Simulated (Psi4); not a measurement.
# H2O2 (hydrogen peroxide), step by step

Aim: a geometry optimisation (singlet H2O2, CAM-B3LYP/def2-SVPD), then the energy (doublet [H2O2]+, UCAM-B3LYP/def2-SVPD), then a structure relaxation (doublet [H2O2]+, UCAM-B3LYP/def2-SVPD), then the energy (doublet [H2O2]−, UCAM-B3LYP/def2-SVPD), then a geometry optimisation (doublet [H2O2]−, UCAM-B3LYP/def2-SVPD) of H2O2. 

The results are computed with Psi4 1.11.

**Experimental background.**

From NIST CCCBDB, for the gas: adiabatic ionisation energy 10.58 eV.

The results are compared with them further down.

## Step 1: Starting point

The species is H2O2 (4 atoms), meant as a singlet with charge 0. SMILES: `OO`. The coordinates come from a PBE0-D4/def2-TZVP relaxation. The run starts from this shape.

Bond lengths: O1–O2 1.426 Å, O1–H3 0.965 Å, O2–H4 0.965 Å. Angles: O1–O2–H4 101.1°, O2–O1–H3 101.1°.

## Step 2: A geometry optimisation at CAM-B3LYP/def2-SVPD (density fitting) (run 1)

The input, run.py:

```python
import psi4

psi4.set_memory(1600000000)
psi4.set_num_threads(1)
psi4.core.set_output_file('psi4.out', False)

mol = psi4.geometry("""
0 1
O     -0.486800    -0.581100     0.030600
O      0.048300     0.728400     0.206900
H      0.186400    -1.117000     0.467400
H      0.252100     0.969800    -0.704900
symmetry c1
""")

energy_value = psi4.optimize("cam-b3lyp/def2-SVPD")
print('E =', round(energy_value, 9))
mol.save_xyz_file('final.xyz', False)
```

Started as:

```console
$ python run.py
```

psi4.out:

```text
gradient() will perform analytic gradient computation.

   => Loading Basis Set <=

    Name: DEF2-SVPD
    Role: ORBITAL
    Keyword: BASIS

         ---------------------------------------------------------
                                   SCF
                              RKS Reference
                        1 Threads,   1525 MiB Core
         ---------------------------------------------------------

  ==> Geometry <==

    Molecular point group: c1
    Full point group: C1

    Geometry (in Angstrom), charge = 0, multiplicity = 1:

       Center              X                  Y                   Z               Mass
    ------------   -----------------  -----------------  -----------------  -----------------
         O           -0.293541768720    -0.646021863298    -0.074072360157    15.994914619570
         O            0.241558231280     0.663478136702     0.102227639843    15.994914619570
         H            0.379658231280    -1.181921863298     0.362727639843     1.007825032230
         H            0.445358231280     0.904878136702    -0.809572360157     1.007825032230

  Running in c1 symmetry.

  Rotational constants: A =     10.20079  B =      0.91052  C =      0.88068 [cm^-1]
  Rotational constants: A = 305812.07922  B =  27296.64642  C =  26402.17796 [MHz]
  Nuclear repulsion =   37.283118773714371

  Charge       = 0
  Multiplicity = 1
  Electrons    = 18
  Nalpha       = 9
  Nbeta        = 9

  ==> Algorithm <==

  SCF Algorithm Type is DF.
  DIIS enabled.
  MOM disabled.
  Fractional occupation disabled.
  Guess Type is SAD.
  Energy threshold   = 1.00e-08
  Density threshold  = 1.00e-08
  Integral threshold = 1.00e-12

  ==> Primary Basis <==

  Basis Set: DEF2-SVPD
    Blend: DEF2-SVPD
    Number of shells: 26
    Number of basis functions: 62
    Number of Cartesian functions: 66
    Spherical Harmonics?: true
    Max angular momentum: 2

  ==> DFT Potential <==

   => LibXC <=

    Version 7.1.2

   => Composite Functional: CAM-B3LYP <=

    CAM-B3LYP Hyb-GGA Exchange-Correlation Functional

    Deriv               =              1
    GGA                 =           TRUE
    Meta                =          FALSE

    Exchange Hybrid     =           TRUE
    MP2 Hybrid          =          FALSE

   => Exchange Functionals <=

    0.3500         Becke 88 [omega = 0.3300]
    0.4600   Short-range recipe for B88 functional - erf [omega = 0.3300]

   => Exact (HF) Exchange <=

    0.4600            HF,LR [omega = 0.3300]
    0.1900               HF

   => Correlation Functionals <=

    0.1900   Vosko, Wilk & Nusair (VWN5)
    0.8100   Lee, Yang & Parr

   => LibXC Density Thresholds  <==

    XC_HYB_GGA_XC_CAM_B3LYP:  1.00E-14

   => Molecular Quadrature <=

    Radial Scheme          =       TREUTLER
    Pruning Scheme         =           NONE
    Nuclear Scheme         =       TREUTLER

    Blocking Scheme        =         OCTREE
    BS radius alpha        =              1
    Pruning alpha          =              1
    Radial Points          =             75
    Spherical Points       =            302
    Total Points           =          88671
    Total Blocks           =            711
    Max Points             =            256
    Max Functions          =             62
    Weights Tolerance      =       1.00E-15

   => Loading Basis Set <=

    Name: (DEF2-SVPD AUX)
    Role: JKFIT
    Keyword: DF_BASIS_SCF

  ==> Integral Setup <==

  DFHelper Memory: AOs need 0.017 GiB; user supplied 0.963 GiB.
  SCF_SUBTYPE=INCORE selected. In-core MEM_DF algorithm will be used.
  Using in-core AOs.

  ==> MemDFJK: Density-Fitted J/K Matrices <==

    J tasked:                   Yes
    K tasked:                   Yes
    wK tasked:                  Yes
    Omega:                3.300E-01
    Memory [MiB]:               986
    Algorithm:                 Core
    Schwarz Cutoff:           1E-12
    Mask sparsity (%):       0.0000
    Fitting Condition:        1E-10

   => Auxiliary Basis Set <=

  Basis Set: (DEF2-SVPD AUX)
    Blend: DEF2-UNIVERSAL-JKFIT
    Number of shells: 62
    Number of basis functions: 190
    Number of Cartesian functions: 226
    Spherical Harmonics?: true
    Max angular momentum: 4

  Cached 100.0% of DFT collocation blocks in 0.154 [GiB].

  Minimum eigenvalue in the overlap matrix is 7.1799414464E-04.
  Reciprocal condition number of the overlap matrix is 1.1737289753E-04.
    Using symmetric orthogonalization.

  ==> Pre-Iterations <==

  SCF Guess: Superposition of Atomic Densities via on-the-fly atomic UHF (no occupation information).

   -------------------------
    Irrep   Nso     Nmo
   -------------------------
     A         62      62
   -------------------------
    Total      62      62
   -------------------------

  ==> Iterations <==

                           Total Energy        Delta E     RMS |[F,P]|

[... 1 line left out ...]
   @DF-RKS iter   1:  -151.30650602054351   -3.96686e-01   7.54008e-03 ADIIS/DIIS
[... 2 lines left out ...]
   @DF-RKS iter   4:  -151.39708247338405   -5.15542e-04   7.56630e-05 DIIS
[... 2 lines left out ...]
   @DF-RKS iter   7:  -151.39709800120528   -2.74503e-08   6.47182e-07 DIIS
[... 2 lines left out ...]
   @DF-RKS iter  10:  -151.39709800465567   -2.16573e-11   4.21674e-08 DIIS
[... 25 lines left out ...]
    Final Occupation by Irrep:
[... 10 lines left out ...]
    One-Electron Energy =                -281.8905237149402296
[... 2 lines left out ...]
    Empirical Dispersion Energy =           0.0000000000000000
[... 16 lines left out ...]
 Dipole X            :         -0.1735319            0.7731780            0.5996460
[... 75 lines left out ...]
    Weights Tolerance      =       1.00E-15
[... 54 lines left out ...]
	   Step    Total Energy     Delta E     Max Force     RMS Force      Max Disp      RMS Disp   ~
[... 119 lines left out ...]
                           Total Energy        Delta E     RMS |[F,P]|
[... 3 lines left out ...]
   @DF-RKS iter   2:  -151.39708533997049   -2.71198e-05   5.46141e-05 DIIS
[... 2 lines left out ...]
   @DF-RKS iter   5:  -151.39709072114678   -1.14071e-07   8.65682e-07 DIIS
[... 2 lines left out ...]
   @DF-RKS iter   8:  -151.39709072769443   -1.24174e-10   3.13323e-08 DIIS
[... 8 lines left out ...]
    Final Occupation by Irrep:
[... 10 lines left out ...]
    One-Electron Energy =                -281.7666440460341732
[... 2 lines left out ...]
    Empirical Dispersion Energy =           0.0000000000000000
[... 16 lines left out ...]
 Dipole X            :         -0.1597584            0.7205034            0.5607450
[... 43 lines left out ...]
    Weights Tolerance      =       1.00E-15
[... 54 lines left out ...]
	   Step    Total Energy     Delta E     Max Force     RMS Force      Max Disp      RMS Disp
[... 88 lines left out ...]
                           Total Energy        Delta E     RMS |[F,P]|
[... 3 lines left out ...]
   @DF-RKS iter   2:  -151.39713177843703   -4.92463e-05   5.96005e-05 DIIS
[... 2 lines left out ...]
   @DF-RKS iter   5:  -151.39713895128168   -1.54371e-07   8.09197e-07 DIIS
[... 2 lines left out ...]
   @DF-RKS iter   8:  -151.39713895666426   -3.49587e-12   4.95005e-08 DIIS
[... 8 lines left out ...]
    Final Occupation by Irrep:
[... 10 lines left out ...]
    One-Electron Energy =                -281.8175494825981104
[... 2 lines left out ...]
    Empirical Dispersion Energy =           0.0000000000000000
[... 16 lines left out ...]
 Dipole X            :         -0.1780251            0.7953619            0.6173368
[... 43 lines left out ...]
    Weights Tolerance      =       1.00E-15
[... 54 lines left out ...]
	   Step    Total Energy     Delta E     Max Force     RMS Force      Max Disp      RMS Disp
[... 88 lines left out ...]
                           Total Energy        Delta E     RMS |[F,P]|
[... 3 lines left out ...]
   @DF-RKS iter   2:  -151.39714707822250   -5.36451e-06   1.24490e-05 DIIS
[... 2 lines left out ...]
   @DF-RKS iter   5:  -151.39714755711688   -1.93165e-09   4.76260e-07 DIIS
[... 2 lines left out ...]
   @DF-RKS iter   8:  -151.39714755757387   -1.04592e-11   1.54620e-08 DIIS
[... 8 lines left out ...]
    Final Occupation by Irrep:
[... 10 lines left out ...]
    One-Electron Energy =                -281.8765462804321942
[... 2 lines left out ...]
    Empirical Dispersion Energy =           0.0000000000000000
[... 16 lines left out ...]
 Dipole X            :         -0.1728118            0.7726760            0.5998642
[... 43 lines left out ...]
    Weights Tolerance      =       1.00E-15
[... 54 lines left out ...]
	   Step    Total Energy     Delta E     Max Force     RMS Force      Max Disp      RMS Disp
[... 88 lines left out ...]
                           Total Energy        Delta E     RMS |[F,P]|
[... 3 lines left out ...]
   @DF-RKS iter   2:  -151.39714779408774   -7.99716e-08   2.26224e-06 DIIS
[... 2 lines left out ...]
   @DF-RKS iter   5:  -151.39714780429989   -2.82682e-10   3.35851e-08 DIIS
[... 2 lines left out ...]
  Energy and wave function converged.
[... 11 lines left out ...]
       1A    -19.283207     2A    -19.283108     3A     -1.214613
       4A     -0.973356     5A     -0.627148     6A     -0.578825
       7A     -0.510468     8A     -0.402982     9A     -0.365246

    Virtual:

      10A      0.039109    11A      0.040310    12A      0.098061
      13A      0.134421    14A      0.144909    15A      0.167675
      16A      0.178632    17A      0.184143    18A      0.198960
[... 14 lines of this table left out ...]
      61A      3.843178    62A      4.162886

    Final Occupation by Irrep:
              A
    DOCC [     9 ]
    NA   [     9 ]
    NB   [     9 ]

  @DF-RKS Final Energy:  -151.39714780430705

   => Energetics <=

    Nuclear Repulsion Energy =             37.2759406751113644
    One-Electron Energy =                -281.8842610725051827
    Two-Electron Energy =                 106.3093028784987837
    DFT Exchange-Correlation Energy =     -13.0981302854120329
    Empirical Dispersion Energy =           0.0000000000000000
    VV10 Nonlocal Energy =                  0.0000000000000000
    Total Energy =                       -151.3971478043070533

Computation Completed

Properties will be evaluated at   0.000000,   0.000000,   0.000000 [a0]

Properties computed using the SCF density matrix

 Multipole Moments:

 ------------------------------------------------------------------------------------
     Multipole            Electronic (a.u.)      Nuclear  (a.u.)        Total (a.u.)
 ------------------------------------------------------------------------------------

 L = 1.  Multiply by 2.5417464519 to convert [e a0] to [Debye]
 Dipole X            :         -0.1732522            0.7749457            0.6016935
 Dipole Y            :          0.0581673           -0.2601763           -0.2020090
 Dipole Z            :          0.0938325           -0.4197048           -0.3258723
 Magnitude           :                                                    0.7134672

 ------------------------------------------------------------------------------------

	total time  =          1 seconds =       0.02 minutes

         ------------------------------------------------------------
                                   SCF GRAD
         ------------------------------------------------------------

  ==> Geometry <==

    Molecular point group: c1
    Full point group: C1

    Geometry (in Angstrom), charge = 0, multiplicity = 1:

       Center              X                  Y                   Z               Mass
    ------------   -----------------  -----------------  -----------------  -----------------
         O           -0.291686035704    -0.645974574118    -0.070500722183    15.994914619570
         O            0.239583650058     0.663467162486     0.098718985805    15.994914619570
         H            0.379183665236    -1.190451768862     0.364718326252     1.007825032230
         H            0.447719004611     0.912831697450    -0.812562647353     1.007825032230

  Nuclear repulsion =   37.275940675111364

   => Molecular Quadrature <=

    Radial Scheme          =       TREUTLER
    Pruning Scheme         =           NONE
    Nuclear Scheme         =       TREUTLER

    Blocking Scheme        =         OCTREE
    BS radius alpha        =              1
    Pruning alpha          =              1
    Radial Points          =             75
    Spherical Points       =            302
    Total Points           =          88674
    Total Blocks           =            712
    Max Points             =            256
    Max Functions          =             62
    Weights Tolerance      =       1.00E-15

  -Total Gradient:
     Atom            X                  Y                   Z
    ------   -----------------  -----------------  -----------------
       1       -0.000031609203    -0.000037325495    -0.000012758269
       2        0.000014214405     0.000043434323     0.000022336163
       3        0.000014844477    -0.000011404172     0.000007816877
       4        0.000005606743     0.000004268924    -0.000019050020

	total time  =          1 seconds =       0.02 minutes

    			-----------------------------------------

    			 OPTKING 3.0: for geometry optimizations

    			        with contributions from

    			-----------------------------------------

	                            ===> Fragment 1 <==

	 Z (Atomic Numbers)          Masses                          Geom
	       8.000000            15.994915         -0.55120672 -1.22071503 -0.13322706
	       8.000000            15.994915          0.45274748  1.25377123  0.18655185
	       1.000000             1.007825          0.71655328 -2.24962781  0.68921775
	       1.000000             1.007825          0.84606630  1.72500191 -1.53552086

	 - Coordinate -           - BOHR/RAD -       - ANG/DEG -
	 R(1,2)           =         2.689473           1.423208
	 R(1,3)           =         1.828194           0.967438
	 R(2,4)           =         1.828194           0.967438
	 B(1,2,4)         =         1.777735         101.856710
	 B(2,1,3)         =         1.777737         101.856849
	 D(3,1,2,4)       =         1.975831         113.206773

	        --- Internal Coordinate Step in ANG or DEG, aJ/ANG or AJ/DEG ---
	-------------------------------------------------------------------------------
	           Coordinate      Previous         Force          Change          New
	           ----------      --------        ------          ------        ------
	               R(1,2)       1.42321       -0.00043       -0.00008       1.42312
	               R(1,3)       0.96744       -0.00016       -0.00002       0.96742
	               R(2,4)       0.96744       -0.00016       -0.00002       0.96742
	             B(1,2,4)     101.85671       -0.00000        0.00220     101.85891
	             B(2,1,3)     101.85685       -0.00000        0.00200     101.85885
	           D(3,1,2,4)     113.20677        0.00000        0.01021     113.21698
	-------------------------------------------------------------------------------

	                                 ==> Convergence Check <==

	Measures of convergence in internal coordinates in au.

	Criteria marked as inactive (o), active & met (*), and active & unmet ( ).

	----------------------------------------------------------------------------------------------
	   Step    Total Energy     Delta E     Max Force     RMS Force      Max Disp      RMS Disp
	----------------------------------------------------------------------------------------------
	  Convergence Criteria     1.00e-06 *    3.00e-04 *             o    1.20e-03 *             o
	----------------------------------------------------------------------------------------------
	     5    -151.39714780   -2.47e-07 *    5.24e-05 *    2.41e-05 o    1.78e-04 *    1.02e-04 o  ~
	----------------------------------------------------------------------------------------------

Next Geometry in Ang
	Fragment 1 (Ang)

	    O  -0.2916395698  -0.6459454808  -0.0705249531
	    O   0.2396083731   0.6634128244   0.0987042267
	    H   0.3791514328  -1.1904430098   0.3647464100
	    H   0.4476800481   0.9128481831  -0.8125517411

    Final optimized geometry and variables:
    Molecular point group: c1
    Full point group: C1

    Geometry (in Angstrom), charge = 0, multiplicity = 1:

    O           -0.291686035704    -0.645974574118    -0.070500722183
    O            0.239583650058     0.663467162486     0.098718985805
    H            0.379183665236    -1.190451768862     0.364718326252
    H            0.447719004611     0.912831697450    -0.812562647353

[set-up sections that repeat, and orbital energies of the middle runs, are left out above]
```

On the terminal:

```text
Some dependencies such as QCElemental have not yet finished migration to pydantic v2. If issues are encountered please downgrade pydantic or upgrade QCElemental as appropriate
	Energy has increased in a minimization.
	Energy ratio indicates iffy step.
	Intrafrag trust radius decreased to  0.125.
Optimizer: Optimization complete!
E = -151.397147804
```

It took 14 s on 1 thread of Intel Xeon 6975P-C (Granite Rapids), shared host; peak memory 0.4 GiB.

Step by step:

| step | energy from the first frame kept (eV) | largest force (eV/Å) |
| --- | --- | --- |
| 0 | 0.0000 | 0.1487 |
| 1 | 0.0002 | 0.0990 |
| 2 | -0.0011 | 0.0529 |
| 3 | -0.0013 | 0.0152 |
| 4 | -0.0014 | 0.0026 |

After the run. Bond lengths: O1–O2 1.423 Å, O1–H3 0.967 Å, O2–H4 0.967 Å. Angles: O1–O2–H4 101.9°, O2–O1–H3 101.9°.

## Step 3: The doublet cation: the energy at UCAM-B3LYP/def2-SVPD (density fitting) (run 2)

The input, input.in:

```
memory 1600 mb

molecule geom {
  1 2
  O     -0.484944    -0.581053     0.034172
  O      0.046325     0.728389     0.203391
  H      0.185925    -1.125530     0.469391
  H      0.254461     0.977754    -0.707890
  symmetry c1
}

set basis def2-SVPD
set reference uks

energy("cam-b3lyp")
```

Started as:

```console
$ psi4 -n 1 input.in input.out
```

input.out, cut to the lines that bear on the results:

```text
[...]
  Running in c1 symmetry.
[...]
  Nuclear repulsion =   37.275945651647369
[...]
  Multiplicity = 2
[...]
  Nalpha       = 9
  Nbeta        = 8
[...]
    Number of basis functions: 62
[...]
   @DF-UKS iter   1:  -150.93620130736542   -2.76282e-02   3.88885e-03 DIIS/ADIIS
[...]
   @DF-UKS iter   9:  -150.96489102809593   -1.90283e-09   7.89385e-07 DIIS
[...]
   @S^2 Observed:                7.543161780E-01
[...]
  @DF-UKS Final Energy:  -150.96489102809593
   => Energetics <=
    Nuclear Repulsion Energy =             37.2759456516473691
    One-Electron Energy =                -274.7494672712177817
    Two-Electron Energy =                  99.3416255004805890
    DFT Exchange-Correlation Energy =     -12.8329949090060875
    Empirical Dispersion Energy =           0.0000000000000000
    VV10 Nonlocal Energy =                  0.0000000000000000
    Total Energy =                       -150.9648910280959342
[...]
```

Wall time 4.8 s (1 thread of Intel Xeon 6975P-C (Granite Rapids), shared host); peak memory 0.36 GiB.

(Continued in part 2 of 3.)
